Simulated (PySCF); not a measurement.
C2H6, charge -1, doublet, at the geometry of the source list (a state made from the parent by changing its charge; the spin is typed, not shown lowest) (in this run its highest filled SCF level lies above zero, so its values depend strongly on the basis, on diffuse functions most of all); PBE/def2-SV(P) (PySCF).

Here is a job for PySCF.
```python
from pyscf import gto, scf, dft

mol = gto.Mole()
mol.atom = '''
    C    -0.75270000    0.10480000   -0.01340000
    C     0.75270000   -0.10480000    0.01340000
    H    -1.21990000   -0.55900000   -0.73750000
    H    -0.99280000    1.13000000   -0.28650000
    H    -1.18600000   -0.09780000    0.96360000
    H     0.99280000   -1.13000000    0.28650000
    H     1.21990000    0.55900000    0.73750000
    H     1.18600000    0.09780000   -0.96360000
'''
mol.basis = 'def2-sv(p)'
mol.charge = -1
mol.spin = 1
mol.verbose = 4
mol.build()

mf = dft.UKS(mol)
mf.xc = 'pbe'
mf.kernel()
mf.analyze()
```

Task: Predict the main parts of the log of this PySCF run.

Result: 
```
PySCF version 2.14.0

[INPUT] verbose = 4
[INPUT] num. atoms = 8
[INPUT] num. electrons = 19
[INPUT] charge = -1
[INPUT] spin (= nelec alpha-beta = 2S) = 1
[INPUT] symmetry False subgroup None
[INPUT] Mole.unit = angstrom
[INPUT] Symbol           X                Y                Z      unit          X                Y                Z       unit  Magmom
[...]
nuclear repulsion = 42.4558564949629
number of shells = 24
number of NR pGTOs = 72
number of NR cGTOs = 40
basis = def2-sv(p)
ecp = {}

******** <class 'pyscf.dft.uks.UKS'> ********
method = UKS
initial guess = minao
damping factor = 0
level_shift factor = 0
DIIS = <class 'pyscf.scf.diis.CDIIS'>
diis_start_cycle = 1
diis_space = 8
diis_damp = 0
SCF conv_tol = 1e-09
SCF conv_tol_grad = None
SCF max_cycles = 50
direct_scf = True
direct_scf_tol = 1e-13
number electrons alpha = 10  beta = 9
XC library pyscf.dft.libxc version 7.1.2
    S. Lehtola, C. Steigemann, M. J. T. Oliveira, and M. A. L. Marques,  SoftwareX 7, 1–5 (2018)
XC functionals = pbe
    J. P. Perdew, K. Burke, and M. Ernzerhof,  Phys. Rev. Lett. 77, 3865 (1996)
    J. P. Perdew, K. Burke, and M. Ernzerhof,  Phys. Rev. Lett. 78, 1396 (1997)
    J. P. Perdew, K. Burke, and M. Ernzerhof,  Phys. Rev. Lett. 77, 3865 (1996)
    J. P. Perdew, K. Burke, and M. Ernzerhof,  Phys. Rev. Lett. 78, 1396 (1997)
radial grids:
    Treutler-Ahlrichs [JCP 102, 346 (1995); DOI:10.1063/1.469408] (M4) radial grids

becke partition: Becke, JCP 88, 2547 (1988); DOI:10.1063/1.454033
pruning grids: <function nwchem_prune>
grids dens level: 3
symmetrized grids: False
atomic radii adjust function: <function treutler_atomic_radii_adjust>
small_rho_cutoff = 0
Set gradient conv threshold to 3.16228e-05
tot grids = 87088
init E= -79.47780621016

cycle= 1 E= -79.4001945326597  delta_E= 0.0776  |g|= 0.388  |ddm|=  8.8
cycle= 2 E= -79.2651529184068  delta_E= 0.135  |g|= 0.629  |ddm|=  5.4
cycle= 3 E= -79.4946618847862  delta_E= -0.23  |g|= 0.0183  |ddm|= 2.32
cycle= 4 E= -79.4948216034981  delta_E= -0.00016  |g|= 0.00464  |ddm|= 0.0393
cycle= 5 E= -79.4948322369449  delta_E= -1.06e-05  |g|= 0.000219  |ddm|= 0.0139
cycle= 6 E= -79.4948322649398  delta_E= -2.8e-08  |g|= 2.08e-05  |ddm|= 0.000511
cycle= 7 E= -79.4948322653493  delta_E= -4.1e-10  |g|= 3.48e-06  |ddm|= 0.000104
Extra cycle  E= -79.4948322653474  delta_E= 1.93e-12  |g|= 4.88e-06  |ddm|= 3.8e-05
converged SCF energy = -79.4948322653474  <S^2> = 0.75087503  2S+1 = 2.0008748
**** SCF Summaries ****
[...]
Total Energy =                         -79.494832265347412
[...]
spin_pop of  0 C 2px       0.04011
spin_pop of  0 C 2py      -0.00637
spin_pop of  0 C 2pz      -0.00727
spin_pop of  0 C 3px       0.00427
spin_pop of  0 C 3py       0.00007
spin_pop of  0 C 3pz      -0.00001
spin_pop of  0 C 3dxy      0.00000
spin_pop of  0 C 3dyz     -0.00006
spin_pop of  0 C 3dz^2    -0.00005
spin_pop of  0 C 3dxz      0.00000
spin_pop of  0 C 3dx2-y2   -0.00004
spin_pop of  1 C 1s        0.00000
spin_pop of  1 C 2s        0.08539
spin_pop of  1 C 3s        0.00795
spin_pop of  1 C 2px       0.04011
spin_pop of  1 C 2py      -0.00637
spin_pop of  1 C 2pz      -0.00727
spin_pop of  1 C 3px       0.00427
spin_pop of  1 C 3py       0.00007
spin_pop of  1 C 3pz      -0.00001
spin_pop of  1 C 3dxy      0.00000
spin_pop of  1 C 3dyz     -0.00006
spin_pop of  1 C 3dz^2    -0.00005
spin_pop of  1 C 3dxz      0.00000
spin_pop of  1 C 3dx2-y2   -0.00004
spin_pop of  2 H 1s        0.05128
spin_pop of  2 H 2s        0.07403
spin_pop of  3 H 1s        0.05129
spin_pop of  3 H 2s        0.07406
spin_pop of  4 H 1s        0.05129
spin_pop of  4 H 2s        0.07406
spin_pop of  5 H 1s        0.05129
spin_pop of  5 H 2s        0.07406
spin_pop of  6 H 1s        0.05128
spin_pop of  6 H 2s        0.07403
spin_pop of  7 H 1s        0.05129
spin_pop of  7 H 2s        0.07406
 ** Mulliken Spin Density (per atom)  **
spin density of  0 C =      0.12398
spin density of  1 C =      0.12398
spin density of  2 H =      0.12532
spin density of  3 H =      0.12535
spin density of  4 H =      0.12535
spin density of  5 H =      0.12535
spin density of  6 H =      0.12532
spin density of  7 H =      0.12535
 ** Mulliken pop alpha/beta on meta-lowdin orthogonal AOs **
 ** Mulliken pop       alpha | beta **
[...]
In total            10.00000 | 9.00000
 ** Mulliken atomic charges   ( Nelec_alpha | Nelec_beta ) **
charge of  0C =     -0.34521  (     3.23460      3.11061 )
charge of  1C =     -0.34521  (     3.23460      3.11061 )
charge of  2H =     -0.05157  (     0.58844      0.46313 )
charge of  3H =     -0.05160  (     0.58847      0.46313 )
charge of  4H =     -0.05162  (     0.58849      0.46313 )
charge of  5H =     -0.05160  (     0.58847      0.46313 )
charge of  6H =     -0.05157  (     0.58844      0.46313 )
charge of  7H =     -0.05162  (     0.58849      0.46313 )

WARN: System has nonzero charge -1; the dipole moment is origin-dependent.
Location of origin: [0. 0. 0.]

Dipole moment(X, Y, Z, Debye):  0.00000, -0.00000,  0.00000
```
